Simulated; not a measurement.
Zr2Cu (MoSi2 or CaC2 type, space group No. 139), PBE in a plane-wave PAW code, all energies at zero smearing, with the estimated change up to a 700 eV cutoff added, with one set of potentials and settings (totals compare only within such a set). Cell of 3 atoms (1 Cu, 2 Zr): -14993.287 eV.

```
element                reference phase  E (eV/atom)
-------  -----------------------------  -----------
Cu          Fm-3m, 1 atoms in the cell   -6625.1757
Zr       P6_3/mmc, 2 atoms in the cell   -4183.8362
```

Formation energy per atom, worked out: (-14993.287 − 1×(-6625.1757) − 2×(-4183.8362))/3 = -0.146 eV/atom (-14 kJ per mol of atoms), at 0 K, without zero-point energy or fitted corrections.

Measured, for comparison: ΔH_f (eV/atom) -0.11 [room temperature; 298 K; as given in Amanda Wang, Ryan Kingsbury, Matthew McDermott et al., Scientific Reports (2021), doi:10.1038/s41598-021-94550-5] against -0.15. The calculation is for a static lattice.

Space group I4/mmm (MoSi2 or CaC2 type). The workflow started from an entry of the Crystallography Open Database (COD), which files this formula under 2 space groups. Its standing as an ambient phase is unchecked. The cell was relaxed with PBE under the symmetry of its start; its stability against distortions is not shown here. The run is not spin-polarised. The references are the lowest solids computed at this level, not always the standard phases.

Potentials: the later of the program's two PAW sets.
